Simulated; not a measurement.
System: rock-salt SrSe. Method: Hartree–Fock (PAW).

Numerical settings: plane-wave cutoff 460 eV, 8×8×8 k mesh, Fermi–Dirac smearing 0.01 eV, scalar-relativistic PAW data made under PBE.

A third-order Birch–Murnaghan fit to the energies gives V0 = 33.898 Å³/atom, B0 = 39.3 GPa, B′ = 4.2.

| V (Å³/atom) | P (GPa) |
|---|---|
| 32.219 | ? |
| 33.365 | ? |
| 33.915 | -0.020 |
| 34.763 | ? |
| 35.611 | ? |

Task: Estimate the withheld pressures from this fit; the answers are the runs' own values.

Result: 
- 32.219, P (GPa): 2.224
- 33.365, P (GPa): 0.645
- 34.763, P (GPa): -0.939
- 35.611, P (GPa): -1.745

The formula P = (3/2) B0 (x^(7/3) − x^(5/3)) [1 + (3/4)(B′ − 4)(x^(2/3) − 1)] with x = V0/V meets the computed pressures within 0.01 GPa when these rounded values are put in.

Measured, for comparison: equilibrium volume per atom 30.28 Å³/atom (room temperature, no zero-point or thermal correction; as tabulated in Lucero et al. (2012), arXiv:1111.4515). Computed (rounded) less measured: equilibrium volume per atom +12.0 %.

Note: the cell is over a tenth larger than the published one (another phase or state, or a fault of the published cell, is possible).

Computed values are for the static lattice.

The program is a first-principles code.
